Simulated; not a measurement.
System: spiropentane, C5H8, net charge 0, singlet state. SMILES: C1CC12CC2
Coordinates optimised at B3LYP-D3(BJ)/def2-TZVP:
```
C
C 1 1.4770
H 2 1.0830 1 118.52
H 2 1.0830 3 114.62 1 -147.87
C 1 1.4770 2 62.21 3 106.69
H 5 1.0830 1 118.52 2 106.69
H 5 1.0830 6 114.62 1 -147.87
C 1 1.4770 2 137.15 3 -122.74
H 8 1.0830 1 118.52 2 -122.74
H 8 1.0830 9 114.62 1 -147.87
C 1 1.4770 2 137.15 3 -23.88
H 11 1.0830 1 118.52 2 122.74
H 11 1.0830 12 114.62 1 147.87
```
Charge 0, spin multiplicity 1.

Wanted: enthalpy of formation at 298 K, in kcal/mol. Conventions: open shells spin-unrestricted; spin-orbit terms left out; no dispersion term unless named; non-relativistic. First-principles rows: single points at B3LYP-D3(BJ) geometries, with unscaled harmonic terms from B3LYP/6-31G* at its own minima, enthalpies of formation by atomisation with measured atoms.

```tsv
species	coefficient	E at HF/STO-3G, Eh	E at wB97M-V/def2-TZVPD, Eh	H(298 K) - E, kcal/mol
C1CC12CC2	+1	-191.60422	-195.23802	76.14
C atom	-5	-37.19839	-37.84643	-
H atom	-8	-0.46658	-0.49411	-
```

The atoms take no thermal term, since their enthalpies of formation at 0 K are used: the result is the sum of coefficient times E, plus the molecule's thermal term, plus number times (enthalpy of formation minus H(298) - H(0)) over the atoms. Measured values of the atoms (G2/97 table in ASE), kcal/mol:

```tsv
atom	number	enthalpy of formation of the gas at 0 K	H(298) - H(0) of the element's standard state
C	5	169.98	0.25
H	8	51.63	1.01
```

Measured values: G2/97 table in ASE (Curtiss et al.); they hold spin-orbit and core effects, anharmonicity. For C1CC12CC2 (enthalpy of formation at 298 K) the tabulated value and RI-MP2/CBS(cc-pVTZ,cc-pVQZ)+[CCSD(T)-MP2]/cc-pVTZ part by 3.2 kcal/mol: another conformer or state, missing terms or a fault of the table's entry are possible.  Value to compare with, the measured value: 44.3 kcal/mol. 1 Eh = 627.5095 kcal/mol.

### Question
Compute it at each level from the table, and compare with the measured value.

### Answer

- HF/STO-3G: the sum of coefficient times E is -1.87963 Eh, or -1179.49 kcal/mol; the thermal terms add 76.14; the atoms' measured terms add 1253.61. Result: 150.3 kcal/mol. Its error against the measured value is 106.0 kcal/mol.
- wB97M-V/def2-TZVPD: the sum of coefficient times E is -2.05299 Eh, or -1288.27 kcal/mol; the thermal terms add 76.14; the atoms' measured terms add 1253.61. Result: 41.5 kcal/mol. Its error against the measured value is -2.8 kcal/mol.
